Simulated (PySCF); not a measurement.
# Difluorodisulfane (S2F2): electronic excitations at several levels of theory, part 1 of 2

How much do the electronic excitations of Difluorodisulfane (S2F2) (`FSSF`) depend on the level of theory, and what does each level cost?

The runs use PySCF 2.14.0, with density-fitted response routines of our own; the level of theory stands in each step. All values are computed, except where a source is named. Atoms count from 0, in the outputs and in this text.

**What was measured.**

From NIST CCCBDB Release 22 (SRD 101), experimental dipoles, for the gas: dipole moment 1.45 D.

The results are compared with them further down.

## Step 1: Starting geometry

4 atoms, charge 0, multiplicity 1; geometry from: MMFF94s.

Bonds of the start (Å): F0–S1 1.59, S1–S2 2.05, S2–F3 1.59.

## Step 2: Geometry optimisation at PBE0-D3(BJ)/def2-SVP

What the job is given:

```
{"job": {"xc": "PBE0", "basis": "def2-SVP", "d3": "d3bj", "grid": 1, "kind": "geom"}, "charge": 0, "multiplicity": 1}
F     -1.633722     0.558805     0.103534
S     -0.806207    -0.581606    -0.642436
S      0.827547    -0.600908     0.595848
F      1.612382     0.623708    -0.056946
```

Run with:

```console
> OMP_NUM_THREADS=1 python probes_run.py task.json out
```

This one command runs all jobs of the session in turn.

The log of the run:

```text
step   0  E = -995.12787416  max force = 0.037014
step   1  E = -995.13639067  max force = 0.018843
step   2  E = -995.13958570  max force = 0.010183
step   3  E = -995.14022636  max force = 0.004346
step   4  E = -995.14029612  max force = 0.000672
step   5  E = -995.14030436  max force = 0.000316
optimisation converged
```

Run time: 6.9 s. Hardware: 1 thread of Arm Neoverse V2, shared host; peak memory 0.29 GiB.

Relaxation path:

```csv
step,energy from step 0 (eV),largest force component (eV/Å)
0,0.0000,1.9033
1,-0.2317,0.9689
2,-0.3187,0.5236
3,-0.3361,0.2235
4,-0.3380,0.0346
5,-0.3382,0.0162
```

Distances of close pairs at the start and the end, largest changes first:

```csv
bond,before (Å),after (Å),change (Å)
S1–S2,2.050,1.922,-0.128
S2–F3,1.594,1.648,+0.054
F0–S1,1.594,1.648,+0.054
```

The end geometry stands in the next job.

```csv
at the end point,value
point group (found at 0.08 Å tolerance),C2
"rotational constants (GHz, main isotopes)","11.001, 2.716, 2.526"
dipole moment (D),1.69
```

## Step 3: TDDFT and polarisability: HF/def2-SVPD

What the job is given:

```
{"job": {"kind": "uv", "xc": "HF", "basis": "def2-SVPD", "ip": true}, "charge": 0, "multiplicity": 1}
F     -1.717839     0.520560     0.658994
S     -0.916791    -0.556505    -0.297620
S      0.925232    -0.563751     0.251884
F      1.709398     0.599697    -0.613259
```

With the program's defaults for keys left out, this is: TDDFT HF/def2-SVPD, vertical, gas phase, core orbitals frozen in the response.

The log of the run:

```text
final grid: 46704 points
cycle   1  E = -993.3603182231  dE =  4.916e-01  |g| = 6.366e-01  |ddm| = 2.504e+00
cycle   2  E = -993.4307650624  dE = -7.045e-02  |g| = 4.393e-01  |ddm| = 8.705e-01
cycle   3  E = -993.4665962178  dE = -3.583e-02  |g| = 6.855e-02  |ddm| = 3.389e-01
cycle   4  E = -993.4691935778  dE = -2.597e-03  |g| = 2.518e-02  |ddm| = 1.405e-01
cycle   5  E = -993.4698448041  dE = -6.512e-04  |g| = 7.554e-03  |ddm| = 7.474e-02
cycle   6  E = -993.4699295237  dE = -8.472e-05  |g| = 2.495e-03  |ddm| = 3.178e-02
cycle   7  E = -993.4699363996  dE = -6.876e-06  |g| = 5.361e-04  |ddm| = 1.025e-02
cycle   8  E = -993.4699366371  dE = -2.375e-07  |g| = 9.596e-05  |ddm| = 1.659e-03
cycle   9  E = -993.4699366447  dE = -7.612e-09  |g| = 2.662e-05  |ddm| = 2.833e-04
cycle  10  E = -993.4699366453  dE = -6.162e-10  |g| = 1.249e-05  |ddm| = 7.859e-05
converged SCF energy = -993.4699366453

Static polarisability (au): isotropic 40.859, principal 33.782 35.026 53.768

Singlet excitations
state   eV       nm        f      main configurations
  1   5.3508    231.7   0.00105   H->L+1 0.40, H-1->L 0.30, H->L+9 0.08
  2   5.3742    230.7   0.00204   H->L 0.34, H-1->L+1 0.34
  3   6.9651    178.0   0.01601   H->L 0.35, H->L+7 0.32, H-1->L+1 0.13
  4   7.0107    176.8   0.00586   H-1->L 0.46, H->L+1 0.30, H-1->L+7 0.10
  5   7.5072    165.2   0.00288   H-1->L+2 0.33, H-1->L+7 0.32, H-2->L+1 0.11
  6   7.5749    163.7   0.05857   H-2->L 0.41, H->L+2 0.17, H-1->L+1 0.08
  7   8.3715    148.1   0.01038   H-2->L+1 0.59, H-2->L+9 0.11, H-1->L+2 0.08
  8   8.5793    144.5   0.13594   H-2->L 0.21, H-2->L+2 0.16, H-1->L+1 0.16
  9   9.1101    136.1   0.07601   H->L+3 0.73, H->L+6 0.13
 10   9.2104    134.6   0.09966   H-1->L+3 0.69, H-1->L+6 0.15

Triplet excitations (Tamm-Dancoff, eV): 4.0731 4.3435 5.6429 5.8664
Vertical ionisation energy (delta-SCF) = 10.7471 eV
```

It took 3.6 s on 1 thread of Arm Neoverse V2, shared host; peak memory 0.34 GiB.

Frontier orbitals and where they lie:

```csv
orbital,eV,atoms
HOMO−3,-17.30,"S1 25 %, S2 25 %, F0 25 %"
HOMO−2,-14.05,"S2 39 %, S1 39 %, F3 11 %"
HOMO−1,-12.09,"S1 40 %, S2 40 %, F0 10 %"
HOMO,-11.85,"S2 41 %, S1 41 %, F3 9 %"
LUMO,1.53,"S2 43 %, S1 43 %, F3 7 %"
LUMO+1,1.72,"S1 42 %, S2 41 %, F0 9 %"
LUMO+2,1.75,"S2 48 %, S1 46 %"
```

With each of the 10 states as a Gaussian band of 0.4 eV half-width at 1/e, the curve within the window shown has maxima at 231 nm (ε 120), 164 nm (ε 2,600), 136 nm (ε 7,800) L/(mol cm). Beyond the last state computed it falls off for lack of states. The curve at chosen wavelengths:

| nm | ε (L/mol/cm) |
| --- | --- |
| 130 | 3454 |
| 135 | 7683 |
| 140 | 7353 |
| 146 | 5896 |
| 151 | 2737 |
| 156 | 1640 |
| 161 | 2398 |
| 166 | 2495 |
| 172 | 1678 |
| 177 | 1184 |
| 182 | 784 |
| 187 | 403 |
| 192 | 153 |
| 198 | 34 |
| 203 | 12 |
| 208 | 16 |
| 213 | 37 |
| 218 | 68 |
| 224 | 107 |
| 229 | 124 |
| 234 | 121 |
| 239 | 101 |
| 244 | 73 |
| 250 | 43 |
| 255 | 24 |
| 260 | 13 |

Further results of this job:

```csv
property,computed,measured
dipole moment (D),1.80,1.45
polarisability (Å³),6.05,–
HOMO–LUMO gap (eV),13.38,–
−ε(HOMO) (eV),11.85,–
```

Measured: gas; NIST CCCBDB Release 22 (SRD 101), experimental dipoles.

## Step 4: Excited states and response: LDA/def2-SVPD

What the job is given:

```
{"job": {"kind": "uv", "xc": "LDA", "basis": "def2-SVPD", "ip": true}, "charge": 0, "multiplicity": 1}
F     -1.717839     0.520560     0.658994
S     -0.916791    -0.556505    -0.297620
S      0.925232    -0.563751     0.251884
F      1.709398     0.599697    -0.613259
```

Method: TDDFT LDA/def2-SVPD, vertical, gas phase, core orbitals frozen in the response.

The log of the run:

```text
coarse grid: 5424 points
cycle   1  E = -991.5494859215  dE =  5.561e-01  |g| = 5.530e-01  |ddm| = 2.526e+00
cycle   2  E = -991.0951024781  dE =  4.544e-01  |g| = 1.689e+00  |ddm| = 1.433e+00
cycle   3  E = -991.6054509965  dE = -5.103e-01  |g| = 7.640e-02  |ddm| = 1.108e+00
cycle   4  E = -991.6066256549  dE = -1.175e-03  |g| = 3.852e-02  |ddm| = 1.336e-01
cycle   5  E = -991.6070229606  dE = -3.973e-04  |g| = 5.660e-03  |ddm| = 4.514e-02
cycle   6  E = -991.6070303828  dE = -7.422e-06  |g| = 1.871e-03  |ddm| = 7.461e-03
final grid: 46704 points
cycle   7  E = -991.6850037145  dE =  5.226e-06  |g| = 7.339e-03  |ddm| = 1.141e-02
cycle   8  E = -991.6849058644  dE =  9.785e-05  |g| = 2.243e-02  |ddm| = 2.579e-02
cycle   9  E = -991.6850139460  dE = -1.081e-04  |g| = 2.171e-03  |ddm| = 2.090e-02
cycle  10  E = -991.6850151208  dE = -1.175e-06  |g| = 1.676e-04  |ddm| = 2.325e-03
cycle  11  E = -991.6850151272  dE = -6.405e-09  |g| = 5.996e-05  |ddm| = 2.553e-04
cycle  12  E = -991.6850151282  dE = -9.406e-10  |g| = 1.972e-05  |ddm| = 8.829e-05
converged SCF energy = -991.6850151282

Static polarisability (au): isotropic 46.539, principal 37.346 38.776 63.494

Singlet excitations
state   eV       nm        f      main configurations
  1   4.7408    261.5   0.00001   H->L+1 0.66, H-1->L 0.34
  2   4.7593    260.5   0.00087   H-1->L 0.65, H->L+1 0.34
  3   4.9037    252.8   0.00074   H->L 0.59, H-1->L+1 0.40
  4   5.6452    219.6   0.05755   H-1->L+1 0.39, H->L 0.29, H->L+2 0.15
  5   6.0896    203.6   0.00754   H->L+2 0.53, H-2->L 0.45
  6   6.1364    202.0   0.00043   H-1->L+2 0.97
  7   6.2972    196.9   0.00239   H-2->L+1 0.97
  8   6.3664    194.7   0.08932   H-2->L 0.43, H->L+2 0.27, H-2->L+2 0.12
  9   7.5655    163.9   0.04680   H->L+3 0.99
 10   7.6608    161.8   0.06109   H-1->L+3 0.99

Triplet excitations (Tamm-Dancoff, eV): 3.9527 4.1870 4.2015 4.2375
Vertical ionisation energy (delta-SCF) = 10.9816 eV
Vertical electron affinity (delta-SCF) = 0.1481 eV
```

Wall time 14 s (1 thread of Arm Neoverse V2, shared host); peak memory 0.34 GiB.

Key values: HOMO -7.52 eV, LUMO -3.21 eV; lowest singlet 4.74 eV.

## Step 5: TDDFT and polarisability: PBE/def2-SVPD

What the job is given:

```
{"job": {"kind": "uv", "xc": "PBE", "basis": "def2-SVPD", "ip": true}, "charge": 0, "multiplicity": 1}
F     -1.717839     0.520560     0.658994
S     -0.916791    -0.556505    -0.297620
S      0.925232    -0.563751     0.251884
F      1.709398     0.599697    -0.613259
```

With the program's defaults for keys left out, this is: TDDFT PBE/def2-SVPD, vertical, gas phase, core orbitals frozen in the response.

The log of the run:

```text
coarse grid: 5424 points
cycle   1  E = -994.9466964539  dE =  5.666e-01  |g| = 6.006e-01  |ddm| = 2.559e+00
cycle   2  E = -994.4076684755  dE =  5.390e-01  |g| = 1.827e+00  |ddm| = 1.565e+00
cycle   3  E = -995.0120232881  dE = -6.044e-01  |g| = 7.614e-02  |ddm| = 1.223e+00
cycle   4  E = -995.0131836640  dE = -1.160e-03  |g| = 4.350e-02  |ddm| = 1.426e-01
cycle   5  E = -995.0137084350  dE = -5.248e-04  |g| = 6.039e-03  |ddm| = 5.040e-02
cycle   6  E = -995.0137167023  dE = -8.267e-06  |g| = 2.132e-03  |ddm| = 8.081e-03
final grid: 46704 points
cycle   7  E = -995.1379060688  dE = -4.944e-06  |g| = 8.119e-03  |ddm| = 3.518e-02
cycle   8  E = -995.1378023401  dE =  1.037e-04  |g| = 2.258e-02  |ddm| = 2.975e-02
cycle   9  E = -995.1379178587  dE = -1.155e-04  |g| = 3.116e-03  |ddm| = 2.453e-02
cycle  10  E = -995.1379200609  dE = -2.202e-06  |g| = 1.285e-03  |ddm| = 4.553e-03
cycle  11  E = -995.1379204377  dE = -3.767e-07  |g| = 1.676e-04  |ddm| = 1.363e-03
cycle  12  E = -995.1379204443  dE = -6.612e-09  |g| = 3.431e-05  |ddm| = 2.071e-04
cycle  13  E = -995.1379204446  dE = -2.706e-10  |g| = 1.654e-05  |ddm| = 5.315e-05
converged SCF energy = -995.1379204446

Static polarisability (au): isotropic 46.594, principal 37.371 38.825 63.587

Singlet excitations
state   eV       nm        f      main configurations
  1   4.7710    259.9   0.00001   H->L+1 0.60, H-1->L 0.40
  2   4.7801    259.4   0.00106   H-1->L 0.59, H->L+1 0.40
  3   4.9032    252.9   0.00075   H->L 0.59, H-1->L+1 0.40
  4   5.6542    219.3   0.06139   H-1->L+1 0.40, H->L 0.30, H->L+2 0.14
  5   6.0873    203.7   0.00881   H->L+2 0.54, H-2->L 0.44
  6   6.1405    201.9   0.00029   H-1->L+2 0.95
  7   6.3219    196.1   0.00267   H-2->L+1 0.95
  8   6.3812    194.3   0.08792   H-2->L 0.45, H->L+2 0.27, H-2->L+2 0.11
  9   7.4536    166.3   0.04284   H->L+3 0.99
 10   7.5449    164.3   0.05748   H-1->L+3 0.99

Triplet excitations (Tamm-Dancoff, eV): 3.8686 4.1330 4.1356 4.1985
Vertical ionisation energy (delta-SCF) = 10.7672 eV
Vertical electron affinity (delta-SCF) = 0.0215 eV
```

Wall time 20 s (1 thread of Arm Neoverse V2, shared host); peak memory 0.35 GiB.

Key values: HOMO -7.36 eV, LUMO -3.01 eV; lowest singlet 4.77 eV.

## Step 6: TDDFT and polarisability: B3LYP/def2-SVPD

What the job is given:

```
{"job": {"kind": "uv", "xc": "B3LYP", "basis": "def2-SVPD", "ip": true}, "charge": 0, "multiplicity": 1}
F     -1.717839     0.520560     0.658994
S     -0.916791    -0.556505    -0.297620
S      0.925232    -0.563751     0.251884
F      1.709398     0.599697    -0.613259
```

Level: TDDFT B3LYP/def2-SVPD, vertical, gas phase, core orbitals frozen in the response.

The log of the run:

```text
coarse grid: 5424 points
cycle   1  E = -995.5061088741  dE =  5.606e-01  |g| = 6.385e-01  |ddm| = 2.471e+00
cycle   2  E = -995.2158296035  dE =  2.903e-01  |g| = 1.437e+00  |ddm| = 1.351e+00
cycle   3  E = -995.5830836698  dE = -3.673e-01  |g| = 5.930e-02  |ddm| = 9.238e-01
cycle   4  E = -995.5838221861  dE = -7.385e-04  |g| = 2.367e-02  |ddm| = 9.958e-02
cycle   5  E = -995.5839593710  dE = -1.372e-04  |g| = 3.026e-03  |ddm| = 2.798e-02
cycle   6  E = -995.5839620629  dE = -2.692e-06  |g| = 5.319e-04  |ddm| = 4.490e-03
final grid: 46704 points
cycle   7  E = -995.6753403397  dE = -1.985e-06  |g| = 4.132e-03  |ddm| = 1.061e-02
cycle   8  E = -995.6753317206  dE =  8.619e-06  |g| = 8.150e-03  |ddm| = 7.407e-03
cycle   9  E = -995.6753432272  dE = -1.151e-05  |g| = 2.506e-04  |ddm| = 5.125e-03
cycle  10  E = -995.6753432429  dE = -1.567e-08  |g| = 7.141e-05  |ddm| = 3.836e-04
cycle  11  E = -995.6753432436  dE = -7.387e-10  |g| = 4.958e-05  |ddm| = 1.213e-04
cycle  12  E = -995.6753432442  dE = -5.932e-10  |g| = 5.824e-06  |ddm| = 5.583e-05
converged SCF energy = -995.6753432442

Static polarisability (au): isotropic 44.955, principal 36.293 37.670 60.902

Singlet excitations
state   eV       nm        f      main configurations
  1   4.8790    254.1   0.00007   H->L+1 0.53, H-1->L 0.46
  2   4.9853    248.7   0.00084   H->L 0.57, H-1->L+1 0.41
  3   5.2395    236.6   0.00210   H-1->L 0.53, H->L+1 0.46
  4   5.9336    209.0   0.05034   H-1->L+1 0.34, H->L 0.31, H->L+2 0.25
  5   6.4143    193.3   0.00335   H-1->L+2 0.86
  6   6.4166    193.2   0.02887   H->L+2 0.48, H-2->L 0.33, H-1->L+2 0.10
  7   6.8164    181.9   0.00433   H-2->L+1 0.95
  8   6.8806    180.2   0.09487   H-2->L 0.56, H->L+2 0.16, H-2->L+2 0.11
  9   7.8353    158.2   0.04925   H->L+3 0.99
 10   7.9444    156.1   0.06443   H-1->L+3 0.98

Triplet excitations (Tamm-Dancoff, eV): 3.9769 4.2139 4.4839 4.5795
Vertical ionisation energy (delta-SCF) = 11.0561 eV
Vertical electron affinity (delta-SCF) = 0.0332 eV
```

Wall time 16 s (1 thread of Arm Neoverse V2, shared host); peak memory 0.42 GiB.

In short: HOMO -8.45 eV, LUMO -2.28 eV; lowest singlet 4.88 eV.

## Step 7: Ultraviolet spectrum: PBE0/def2-SVPD

What the job is given:

```
{"job": {"kind": "uv", "xc": "PBE0", "basis": "def2-SVPD", "ip": true}, "charge": 0, "multiplicity": 1}
F     -1.717839     0.520560     0.658994
S     -0.916791    -0.556505    -0.297620
S      0.925232    -0.563751     0.251884
F      1.709398     0.599697    -0.613259
```

Level: TDDFT PBE0/def2-SVPD, vertical, gas phase, core orbitals frozen in the response.

The log of the run:

```text
coarse grid: 5424 points
cycle   1  E = -995.0116904599  dE =  5.529e-01  |g| = 6.049e-01  |ddm| = 2.550e+00
cycle   2  E = -994.8103249825  dE =  2.014e-01  |g| = 1.231e+00  |ddm| = 1.245e+00
cycle   3  E = -995.0827765768  dE = -2.725e-01  |g| = 5.933e-02  |ddm| = 8.164e-01
cycle   4  E = -995.0835284771  dE = -7.519e-04  |g| = 1.862e-02  |ddm| = 9.405e-02
cycle   5  E = -995.0836137129  dE = -8.524e-05  |g| = 2.829e-03  |ddm| = 2.291e-02
cycle   6  E = -995.0836163644  dE = -2.652e-06  |g| = 5.094e-04  |ddm| = 4.552e-03
final grid: 46704 points
cycle   7  E = -995.1779014335  dE = -1.101e-05  |g| = 2.446e-03  |ddm| = 2.583e-02
cycle   8  E = -995.1779020652  dE = -6.317e-07  |g| = 1.824e-03  |ddm| = 5.967e-03
cycle   9  E = -995.1779028193  dE = -7.540e-07  |g| = 6.605e-04  |ddm| = 2.806e-03
cycle  10  E = -995.1779029084  dE = -8.915e-08  |g| = 1.213e-04  |ddm| = 6.878e-04
cycle  11  E = -995.1779029119  dE = -3.463e-09  |g| = 2.740e-05  |ddm| = 1.658e-04
cycle  12  E = -995.1779029120  dE = -1.387e-10  |g| = 1.769e-05  |ddm| = 4.584e-05
converged SCF energy = -995.1779029120

Static polarisability (au): isotropic 44.444, principal 35.896 37.261 60.173

Singlet excitations
state   eV       nm        f      main configurations
  1   4.9263    251.7   0.00010   H->L+1 0.54, H-1->L 0.45
  2   5.0453    245.7   0.00090   H->L 0.56, H-1->L+1 0.42
  3   5.3685    230.9   0.00230   H-1->L 0.54, H->L+1 0.45
  4   6.0666    204.4   0.05224   H-1->L+1 0.33, H->L 0.31, H->L+2 0.26
  5   6.5547    189.2   0.03007   H->L+2 0.51, H-2->L 0.37
  6   6.5590    189.0   0.00095   H-1->L+2 0.93
  7   6.9237    179.1   0.00437   H-2->L+1 0.95
  8   7.0018    177.1   0.10305   H-2->L 0.53, H->L+2 0.17, H-1->L+1 0.12
  9   8.0967    153.1   0.05331   H->L+3 0.98
 10   8.2100    151.0   0.06938   H-1->L+3 0.97

Triplet excitations (Tamm-Dancoff, eV): 3.9602 4.2106 4.5294 4.6431
Vertical ionisation energy (delta-SCF) = 11.0831 eV
Vertical electron affinity (delta-SCF) = 0.0052 eV
```

Wall time 15 s (1 thread of Arm Neoverse V2, shared host); peak memory 0.42 GiB.

This run: HOMO -8.71 eV, LUMO -2.06 eV; lowest singlet 4.93 eV.

## Step 8: TDDFT and polarisability: BHandHLYP/def2-SVPD

What the job is given:

```
{"job": {"kind": "uv", "xc": "BHandHLYP", "basis": "def2-SVPD", "ip": true}, "charge": 0, "multiplicity": 1}
F     -1.717839     0.520560     0.658994
S     -0.916791    -0.556505    -0.297620
S      0.925232    -0.563751     0.251884
F      1.709398     0.599697    -0.613259
```

Level: TDDFT BHandHLYP/def2-SVPD, vertical, gas phase, core orbitals frozen in the response.

The log of the run:

```text
coarse grid: 5424 points
cycle   1  E = -995.4054581015  dE =  5.399e-01  |g| = 6.342e-01  |ddm| = 2.461e+00
cycle   2  E = -995.3442716083  dE =  6.119e-02  |g| = 9.110e-01  |ddm| = 1.089e+00
cycle   3  E = -995.4906108992  dE = -1.463e-01  |g| = 5.674e-02  |ddm| = 5.937e-01
cycle   4  E = -995.4915274163  dE = -9.165e-04  |g| = 1.676e-02  |ddm| = 1.007e-01
cycle   5  E = -995.4916654176  dE = -1.380e-04  |g| = 3.336e-03  |ddm| = 3.200e-02
cycle   6  E = -995.4916762330  dE = -1.082e-05  |g| = 1.226e-03  |ddm| = 1.054e-02
cycle   7  E = -995.4916775995  dE = -1.367e-06  |g| = 2.287e-04  |ddm| = 4.824e-03
final grid: 46704 points
cycle   8  E = -995.5498199378  dE = -1.370e-06  |g| = 2.252e-03  |ddm| = 6.024e-03
cycle   9  E = -995.5498192436  dE =  6.942e-07  |g| = 3.041e-03  |ddm| = 3.068e-03
cycle  10  E = -995.5498207960  dE = -1.552e-06  |g| = 5.684e-05  |ddm| = 1.817e-03
cycle  11  E = -995.5498207974  dE = -1.466e-09  |g| = 1.912e-05  |ddm| = 1.252e-04
cycle  12  E = -995.5498207976  dE = -1.623e-10  |g| = 5.666e-06  |ddm| = 3.441e-05
converged SCF energy = -995.5498207976

Static polarisability (au): isotropic 42.916, principal 34.940 36.254 57.555

Singlet excitations
state   eV       nm        f      main configurations
  1   5.0502    245.5   0.00034   H->L+1 0.52, H-1->L 0.44
  2   5.1320    241.6   0.00118   H->L 0.53, H-1->L+1 0.42
  3   5.9457    208.5   0.00383   H-1->L 0.53, H->L+1 0.45
  4   6.3507    195.2   0.03524   H->L+2 0.33, H->L 0.30, H-1->L+1 0.26
  5   6.8448    181.1   0.00002   H-1->L+2 0.84
  6   6.8943    179.8   0.04798   H-2->L 0.40, H->L+2 0.38, H-1->L+1 0.09
  7   7.4207    167.1   0.00646   H-2->L+1 0.88
  8   7.5435    164.4   0.11350   H-2->L 0.49, H->L+2 0.14, H-1->L+1 0.14
  9   8.4185    147.3   0.05944   H->L+3 0.93
 10   8.5391    145.2   0.07719   H-1->L+3 0.92

Triplet excitations (Tamm-Dancoff, eV): 4.0458 4.2840 4.9965 5.1430
Vertical ionisation energy (delta-SCF) = 11.2289 eV
```

Wall time 13 s (1 thread of Arm Neoverse V2, shared host); peak memory 0.42 GiB.

Key values: HOMO -9.93 eV, LUMO -0.98 eV; lowest singlet 5.05 eV.

## Step 9: TDDFT and polarisability: CAM-B3LYP/def2-SVPD

What the job is given:

```
{"job": {"kind": "uv", "xc": "CAM-B3LYP", "basis": "def2-SVPD", "ip": true}, "charge": 0, "multiplicity": 1}
F     -1.717839     0.520560     0.658994
S     -0.916791    -0.556505    -0.297620
S      0.925232    -0.563751     0.251884
F      1.709398     0.599697    -0.613259
```

With the program's defaults for keys left out, this is: TDDFT CAM-B3LYP/def2-SVPD, vertical, gas phase, core orbitals frozen in the response.

The log of the run:

```text
coarse grid: 5424 points
cycle   1  E = -995.4368029475  dE =  5.287e-01  |g| = 6.541e-01  |ddm| = 2.426e+00
cycle   2  E = -995.3364139455  dE =  1.004e-01  |g| = 1.049e+00  |ddm| = 1.135e+00
cycle   3  E = -995.5240666098  dE = -1.877e-01  |g| = 6.802e-02  |ddm| = 6.494e-01
cycle   4  E = -995.5251244859  dE = -1.058e-03  |g| = 1.572e-02  |ddm| = 9.990e-02
cycle   5  E = -995.5252402800  dE = -1.158e-04  |g| = 3.378e-03  |ddm| = 2.772e-02
cycle   6  E = -995.5252514092  dE = -1.113e-05  |g| = 1.226e-03  |ddm| = 9.866e-03
cycle   7  E = -995.5252533981  dE = -1.989e-06  |g| = 2.830e-04  |ddm| = 5.642e-03
final grid: 46704 points
cycle   8  E = -995.6173397552  dE = -2.496e-06  |g| = 3.036e-03  |ddm| = 8.106e-03
cycle   9  E = -995.6173378467  dE =  1.908e-06  |g| = 4.581e-03  |ddm| = 4.180e-03
cycle  10  E = -995.6173412601  dE = -3.413e-06  |g| = 8.471e-05  |ddm| = 2.578e-03
cycle  11  E = -995.6173412625  dE = -2.347e-09  |g| = 2.869e-05  |ddm| = 1.714e-04
cycle  12  E = -995.6173412628  dE = -3.276e-10  |g| = 7.020e-06  |ddm| = 5.469e-05
converged SCF energy = -995.6173412628

Static polarisability (au): isotropic 44.184, principal 35.850 37.205 59.497

Singlet excitations
state   eV       nm        f      main configurations
  1   4.8868    253.7   0.00017   H->L+1 0.52, H-1->L 0.45
  2   5.0026    247.8   0.00091   H->L 0.55, H-1->L+1 0.42
  3   5.5726    222.5   0.00306   H-1->L 0.53, H->L+1 0.46
  4   6.1093    202.9   0.04229   H->L 0.31, H->L+2 0.29, H-1->L+1 0.28
  5   6.6090    187.6   0.00004   H-1->L+2 0.87
  6   6.6446    186.6   0.03447   H->L+2 0.43, H-2->L 0.40
  7   7.0645    175.5   0.00534   H-2->L+1 0.92
  8   7.1671    173.0   0.10833   H-2->L 0.50, H->L+2 0.15, H-1->L+1 0.14
  9   8.1291    152.5   0.05473   H->L+3 0.92
 10   8.2269    150.7   0.06970   H-1->L+3 0.91

Triplet excitations (Tamm-Dancoff, eV): 3.9737 4.1876 4.7374 4.8498
Vertical ionisation energy (delta-SCF) = 11.1892 eV
Vertical electron affinity (delta-SCF) = -0.0042 eV
```

It took 19 s on 1 thread of Arm Neoverse V2, shared host; peak memory 0.42 GiB.

This run: HOMO -10.05 eV, LUMO -0.92 eV; lowest singlet 4.89 eV.

(Continued in part 2 of 2.)
